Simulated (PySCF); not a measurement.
# CH₃N (triplet): electronic structure in real space, part 2 of 3

Aim: take CH₃N (triplet) and analyse its density (charges, bond critical points, surface potential), measure its response to a uniform field and see where an electron leaves and enters.

PySCF 2.14.0; Gaussian basis, gas phase.

## 4. Response to an electric field (wB97X/6-31+g*)

The input, input.py:

```python
import numpy as np
from pyscf import gto, scf, dft
from pyscf.scf import atom_ks, atom_hf
from scipy.linalg import block_diag

def solve(mol, dm0=None, hcore=None):
    mf = (dft.UKS if mol.spin else dft.RKS)(mol, xc='wb97x')
    mf.grids.level = 3
    mf = mf.density_fit(auxbasis='def2-universal-jkfit')
    mf.conv_tol, mf.max_cycle = 1e-8, 80
    if hcore is not None:
        mf.get_hcore = lambda *args: hcore
    mf.kernel(dm0)
    if not mf.converged:
        mf = mf.newton().run(mf.mo_coeff, mf.mo_occ, max_cycle=30)
    assert mf.converged, 'SCF not converged'
    return mf

mol = gto.M(atom='''
N      0.83451     0.00000     0.00000
C     -0.51503     0.00002     0.00000
H     -0.91718     0.37810     0.95718
H     -0.91713     0.63985    -0.80609
H     -0.91707    -1.01807    -0.15114
''', basis='6-31+g*', charge=0, spin=2, verbose=4)
field = np.array([0.004, 0.0, 0.0])  # atomic units
mol.set_common_orig(mol.atom_charges() @ mol.atom_coords() / mol.atom_charges().sum())
mf = solve(mol)
out = dict(dm0=mf.make_rdm1(), d0=mf.dip_moment(unit='AU'), e0=mf.e_tot)
for name, sign in (('p', 1), ('m', -1)):
    h = mf.get_hcore() + sign * np.einsum('x,xij->ij', field, mol.intor('int1e_r'))
    mi = solve(mol, mf.make_rdm1(), h)
    out.update({'dm' + name: mi.make_rdm1(), 'd' + name: mi.dip_moment(unit='AU'), 'e' + name: mi.e_tot})
# spherically averaged free atoms, for the promolecule
atm = atom_ks.get_atm_nrks(mol, xc='wb97x')
pro = block_diag(*[(atm[a[0]][2] * atm[a[0]][3]) @ atm[a[0]][2].T for a in mol._atom])
np.savez('result.npz', pro=pro, **out)
```

Run with:

```console
OMP_NUM_THREADS=1 python input.py
```

Output:

```text
[ENV] PYSCF_TMPDIR <dir>
[ENV] PYSCF_MAX_MEMORY 1375
[INPUT] verbose = 4
[INPUT] num. atoms = 5
[INPUT] num. electrons = 16
[INPUT] charge = 0
[INPUT] spin (= nelec alpha-beta = 2S) = 2
[INPUT] symmetry False subgroup None
[INPUT] Mole.unit = angstrom
[INPUT] Symbol           X                Y                Z      unit          X                Y                Z       unit  Magmom
[INPUT]  1 N      0.834510000000   0.000000000000   0.000000000000 AA    1.576995348211   0.000000000000   0.000000000000 Bohr   0.0
[INPUT]  2 C     -0.515030000000   0.000020000000   0.000000000000 AA   -0.973265645935   0.000037794522   0.000000000000 Bohr   0.0
[INPUT]  3 H     -0.917180000000   0.378100000000   0.957180000000 AA   -1.733219006929   0.714505447698   1.808808051911 Bohr   0.0
[INPUT]  4 H     -0.917130000000   0.639850000000  -0.806090000000 AA   -1.733124520622   1.209141260803  -1.523289331751 Bohr   0.0
[INPUT]  5 H     -0.917070000000  -1.018070000000  -0.151140000000 AA   -1.733011137055  -1.923873475636  -0.285613206467 Bohr   0.0

nuclear repulsion = 31.449903431828
number of shells = 22
number of NR pGTOs = 74
number of NR cGTOs = 42
basis = 6-31+g*
ecp = {}

******** <class 'pyscf.df.df_jk.DFUKS'> ********
method = DFUKS
initial guess = minao
damping factor = 0
level_shift factor = 0
DIIS = <class 'pyscf.scf.diis.CDIIS'>
diis_start_cycle = 1
diis_space = 8
diis_damp = 0
SCF conv_tol = 1e-08
SCF conv_tol_grad = None
SCF max_cycles = 80
direct_scf = False
number electrons alpha = 9  beta = 7
XC library pyscf.dft.libxc version 7.0.0
    S. Lehtola, C. Steigemann, M. J.T. Oliveira, and M. A.L. Marques.,  SoftwareX 7, 1–5 (2018)
XC functionals = wb97x
    J.-D. Chai and M. Head-Gordon.,  J. Chem. Phys. 128, 084106 (2008)
radial grids:
    Treutler-Ahlrichs [JCP 102, 346 (1995); DOI:10.1063/1.469408] (M4) radial grids

becke partition: Becke, JCP 88, 2547 (1988); DOI:10.1063/1.454033
pruning grids: <function nwchem_prune at 0x7a3d5fd85f80>
grids dens level: 3
symmetrized grids: False
atomic radii adjust function: <function treutler_atomic_radii_adjust at 0x7a3d5fd86480>
small_rho_cutoff = 0
Set gradient conv threshold to 0.0001
tot grids = 57448
******** <class 'pyscf.df.df.DF'> ********
auxbasis = def2-universal-jkfit
******** <class 'pyscf.df.df.DF'> ********
auxbasis = auxmol.basis = def2-universal-jkfit
init E= -94.4643925574907
[... the frontier-level lines of each cycle are left out ...]


cycle= 1 E= -94.4935716425186  delta_E= -0.0292  |g|= 0.158  |ddm|= 1.37
cycle= 2 E= -94.5159674964503  delta_E= -0.0224  |g|= 0.0925  |ddm|= 0.338
cycle= 3 E= -94.5207823077113  delta_E= -0.00481  |g|= 0.0343  |ddm|= 0.112
cycle= 4 E= -94.5221680051796  delta_E= -0.00139  |g|= 0.00974  |ddm|= 0.0466
cycle= 5 E= -94.5223668718515  delta_E= -0.000199  |g|= 0.00164  |ddm|= 0.029
cycle= 6 E= -94.5223718125287  delta_E= -4.94e-06  |g|= 0.000603  |ddm|= 0.00472
cycle= 7 E= -94.5223721696081  delta_E= -3.57e-07  |g|= 0.0002  |ddm|= 0.00122
cycle= 8 E= -94.5223722236991  delta_E= -5.41e-08  |g|= 5.11e-05  |ddm|= 0.000519
cycle= 9 E= -94.5223722279868  delta_E= -4.29e-09  |g|= 1.33e-05  |ddm|= 0.000133
Extra cycle  E= -94.5223722282371  delta_E= -2.5e-10  |g|= 6.42e-06  |ddm|= 2.48e-05
converged SCF energy = -94.5223722282371  <S^2> = 2.0101295  2S+1 = 3.0067454
Dipole moment(X, Y, Z, A.U.): -0.95156, -0.00003,  0.00001

******** <class 'pyscf.df.df_jk.DFUKS'> ********
method = DFUKS
initial guess = minao
damping factor = 0
level_shift factor = 0
DIIS = <class 'pyscf.scf.diis.CDIIS'>
diis_start_cycle = 1
diis_space = 8
diis_damp = 0
SCF conv_tol = 1e-08
SCF conv_tol_grad = None
SCF max_cycles = 80
direct_scf = False
number electrons alpha = 9  beta = 7
XC library pyscf.dft.libxc version 7.0.0
    S. Lehtola, C. Steigemann, M. J.T. Oliveira, and M. A.L. Marques.,  SoftwareX 7, 1–5 (2018)
XC functionals = wb97x
    J.-D. Chai and M. Head-Gordon.,  J. Chem. Phys. 128, 084106 (2008)
radial grids:
    Treutler-Ahlrichs [JCP 102, 346 (1995); DOI:10.1063/1.469408] (M4) radial grids

becke partition: Becke, JCP 88, 2547 (1988); DOI:10.1063/1.454033
pruning grids: <function nwchem_prune at 0x7a3d5fd85f80>
grids dens level: 3
symmetrized grids: False
atomic radii adjust function: <function treutler_atomic_radii_adjust at 0x7a3d5fd86480>
small_rho_cutoff = 0
Overwritten attributes  get_hcore  of <class 'pyscf.df.df_jk.DFUKS'>
Set gradient conv threshold to 0.0001
tot grids = 57448
******** <class 'pyscf.df.df.DF'> ********
auxbasis = def2-universal-jkfit
******** <class 'pyscf.df.df.DF'> ********
auxbasis = auxmol.basis = def2-universal-jkfit
init E= -94.518565982801
cycle= 1 E= -94.5187222733345  delta_E= -0.000156  |g|= 0.00493  |ddm|= 0.0397
cycle= 2 E= -94.5187367576184  delta_E= -1.45e-05  |g|= 0.00314  |ddm|= 0.00809
cycle= 3 E= -94.5187419045001  delta_E= -5.15e-06  |g|= 0.000575  |ddm|= 0.00347
...
becke partition: Becke, JCP 88, 2547 (1988); DOI:10.1063/1.454033
pruning grids: <function nwchem_prune at 0x7a3d5fd85f80>
grids dens level: 3
symmetrized grids: False
atomic radii adjust function: <function treutler_atomic_radii_adjust at 0x7a3d5fd86480>
small_rho_cutoff = 0
Set gradient conv threshold to 0.0001
tot grids = 57448
******** <class 'pyscf.df.df.DF'> ********
auxbasis = def2-universal-jkfit
******** <class 'pyscf.df.df.DF'> ********
auxbasis = auxmol.basis = def2-universal-jkfit
init E= -94.5261784736729
cycle= 1 E= -94.5263353093779  delta_E= -0.000157  |g|= 0.00495  |ddm|= 0.039
cycle= 2 E= -94.5263499991279  delta_E= -1.47e-05  |g|= 0.00323  |ddm|= 0.00808
cycle= 3 E= -94.5263554097592  delta_E= -5.41e-06  |g|= 0.000589  |ddm|= 0.00337
cycle= 4 E= -94.5263560572448  delta_E= -6.47e-07  |g|= 0.000174  |ddm|= 0.00189
cycle= 5 E= -94.5263560857898  delta_E= -2.85e-08  |g|= 4.87e-05  |ddm|= 0.000284
cycle= 6 E= -94.5263560890808  delta_E= -3.29e-09  |g|= 1.07e-05  |ddm|= 0.000114
Extra cycle  E= -94.5263560892866  delta_E= -2.06e-10  |g|= 4.99e-06  |ddm|= 2.65e-05
converged SCF energy = -94.5263560892866  <S^2> = 2.0103087  2S+1 = 3.0068646
Dipole moment(X, Y, Z, A.U.): -1.04051, -0.00003,  0.00001
Spherically averaged atomic KS for {'N', 'C', 'H'}

******** <class 'pyscf.scf.atom_ks.AtomSphAverageRKS'> ********
method = AtomSphAverageRKS
initial guess = vsap
damping factor = 0
level_shift factor = 0
diis_start_cycle = 1
diis_space = 12
SCF conv_tol = 1e-09
SCF conv_tol_grad = None
SCF max_cycles = 50
direct_scf = True
direct_scf_tol = 1e-13
XC library pyscf.dft.libxc version 7.0.0
    S. Lehtola, C. Steigemann, M. J.T. Oliveira, and M. A.L. Marques.,  SoftwareX 7, 1–5 (2018)
XC functionals = wb97x
    J.-D. Chai and M. Head-Gordon.,  J. Chem. Phys. 128, 084106 (2008)
radial grids:
    Treutler-Ahlrichs [JCP 102, 346 (1995); DOI:10.1063/1.469408] (M4) radial grids

becke partition: Becke, JCP 88, 2547 (1988); DOI:10.1063/1.454033
pruning grids: <function nwchem_prune at 0x7a3d5fd85f80>
grids dens level: 3
symmetrized grids: False
atomic radii adjust function: <function treutler_atomic_radii_adjust at 0x7a3d5fd86480>
User specified grid scheme (100, 434)
small_rho_cutoff = 0
Set gradient conv threshold to 3.16228e-05
tot grids = 24536
init E= -22.7475022157447
cycle= 1 E= -22.7595786594068  delta_E= -0.0121  |g|=    0  |ddm|= 0.292
cycle= 2 E= -22.7632242501942  delta_E= -0.00365  |g|=    0  |ddm|= 0.163
cycle= 3 E= -22.7649303992615  delta_E= -0.00171  |g|=    0  |ddm|= 0.0812
cycle= 4 E= -22.765093186452  delta_E= -0.000163  |g|=    0  |ddm|= 0.0344
cycle= 5 E= -22.7651695603667  delta_E= -7.64e-05  |g|=    0  |ddm|= 0.0171
cycle= 6 E= -22.7651764763381  delta_E= -6.92e-06  |g|=    0  |ddm|= 0.00708
cycle= 7 E= -22.7651797191388  delta_E= -3.24e-06  |g|=    0  |ddm|= 0.00353
cycle= 8 E= -22.765180010638  delta_E= -2.91e-07  |g|=    0  |ddm|= 0.00145
cycle= 9 E= -22.7651801472889  delta_E= -1.37e-07  |g|=    0  |ddm|= 0.000725
cycle= 10 E= -22.7651801595582  delta_E= -1.23e-08  |g|=    0  |ddm|= 0.000298
cycle= 11 E= -22.7651801653096  delta_E= -5.75e-09  |g|=    0  |ddm|= 0.000149
cycle= 12 E= -22.7651801660308  delta_E= -7.21e-10  |g|=    0  |ddm|= 2.69e-05
Extra cycle  E= -22.7651801660767  delta_E= -4.59e-11  |g|=    0  |ddm|= 1.82e-05
Atomic HF for atom  N  converged. SCF energy = -22.7651801660767

******** <class 'pyscf.scf.atom_ks.AtomSphAverageRKS'> ********
method = AtomSphAverageRKS
initial guess = vsap
damping factor = 0
level_shift factor = 0
diis_start_cycle = 1
diis_space = 12
SCF conv_tol = 1e-09
SCF conv_tol_grad = None
SCF max_cycles = 50
direct_scf = True
direct_scf_tol = 1e-13
XC library pyscf.dft.libxc version 7.0.0
    S. Lehtola, C. Steigemann, M. J.T. Oliveira, and M. A.L. Marques.,  SoftwareX 7, 1–5 (2018)
XC functionals = wb97x
    J.-D. Chai and M. Head-Gordon.,  J. Chem. Phys. 128, 084106 (2008)
radial grids:
    Treutler-Ahlrichs [JCP 102, 346 (1995); DOI:10.1063/1.469408] (M4) radial grids

becke partition: Becke, JCP 88, 2547 (1988); DOI:10.1063/1.454033
pruning grids: <function nwchem_prune at 0x7a3d5fd85f80>
grids dens level: 3
symmetrized grids: False
atomic radii adjust function: <function treutler_atomic_radii_adjust at 0x7a3d5fd86480>
User specified grid scheme (100, 434)
small_rho_cutoff = 0
Set gradient conv threshold to 3.16228e-05
tot grids = 24752
init E= -6.07500510997518
cycle= 1 E= -6.12626758713111  delta_E= -0.0513  |g|=    0  |ddm|= 0.549
cycle= 2 E= -6.13809253314421  delta_E= -0.0118  |g|=    0  |ddm|= 0.288
cycle= 3 E= -6.14079685100769  delta_E= -0.0027  |g|=    0  |ddm|= 0.131
cycle= 4 E= -6.14140479596223  delta_E= -0.000608  |g|=    0  |ddm|= 0.0645
cycle= 5 E= -6.14154056240313  delta_E= -0.000136  |g|=    0  |ddm|= 0.0299
cycle= 6 E= -6.14157084736786  delta_E= -3.03e-05  |g|=    0  |ddm|= 0.0143
cycle= 7 E= -6.14157759928455  delta_E= -6.75e-06  |g|=    0  |ddm|= 0.00669
cycle= 8 E= -6.14157910460569  delta_E= -1.51e-06  |g|=    0  |ddm|= 0.00317
cycle= 9 E= -6.1415794401951  delta_E= -3.36e-07  |g|=    0  |ddm|= 0.0015
cycle= 10 E= -6.14157951501103  delta_E= -7.48e-08  |g|=    0  |ddm|= 0.000707
cycle= 11 E= -6.14157953169028  delta_E= -1.67e-08  |g|=    0  |ddm|= 0.000334
cycle= 12 E= -6.14157953540873  delta_E= -3.72e-09  |g|=    0  |ddm|= 0.000158
cycle= 13 E= -6.14157953644749  delta_E= -1.04e-09  |g|=    0  |ddm|= 4.23e-05
cycle= 14 E= -6.14157953647256  delta_E= -2.51e-11  |g|=    0  |ddm|= 5.53e-06
Extra cycle  E= -6.14157953647488  delta_E= -2.32e-12  |g|=    0  |ddm|= 3.91e-06
Atomic HF for atom  C  converged. SCF energy = -6.14157953647488

******** <class 'pyscf.scf.atom_ks.AtomSphAverageRKS'> ********
method = AtomSphAverageRKS
initial guess = vsap
damping factor = 0
level_shift factor = 0
diis_start_cycle = 1
diis_space = 12
SCF conv_tol = 1e-09
SCF conv_tol_grad = None
SCF max_cycles = 50
direct_scf = True
direct_scf_tol = 1e-13
XC library pyscf.dft.libxc version 7.0.0
    S. Lehtola, C. Steigemann, M. J.T. Oliveira, and M. A.L. Marques.,  SoftwareX 7, 1–5 (2018)
XC functionals = wb97x
    J.-D. Chai and M. Head-Gordon.,  J. Chem. Phys. 128, 084106 (2008)
radial grids:
    Treutler-Ahlrichs [JCP 102, 346 (1995); DOI:10.1063/1.469408] (M4) radial grids

becke partition: Becke, JCP 88, 2547 (1988); DOI:10.1063/1.454033
pruning grids: <function nwchem_prune at 0x7a3d5fd85f80>
grids dens level: 3
symmetrized grids: False
atomic radii adjust function: <function treutler_atomic_radii_adjust at 0x7a3d5fd86480>
User specified grid scheme (100, 434)
small_rho_cutoff = 0
Set gradient conv threshold to 3.16228e-05
tot grids = 26240
init E= 31.0666620287622
cycle= 1 E= 31.062875244024  delta_E= -0.00379  |g|=    0  |ddm|= 0.119
cycle= 2 E= 31.0628706709822  delta_E= -4.57e-06  |g|=    0  |ddm|= 0.00403
cycle= 3 E= 31.0628706657765  delta_E= -5.21e-09  |g|=    0  |ddm|= 0.000136
cycle= 4 E= 31.0628706657721  delta_E= -4.36e-12  |g|=    0  |ddm|= 2.3e-06
Extra cycle  E= 31.0628706657705  delta_E= -1.58e-12  |g|=    0  |ddm|= 2.37e-06
Atomic HF for atom  H  converged. SCF energy = 31.0628706657705
```

Run time: 5.8 s. Hardware: 1 thread of AMD EPYC 9R14 (Zen 4), shared host; peak memory 0.25 GiB.

## 5. Post-processing

Change of the density in a field of 0.21 V/Å.

The induced dipole is 0.22 D (along the field); α along this axis, from the fields in both directions, is 22 bohr³ (3.3 Å³).

Electrons gather most on H3, H4 and H5 alike (Hirshfeld charge changes by −0.004 e) and leave N1 most (+0.014 e); 0.022 electrons are displaced in all.

[end of part 2 of 3]
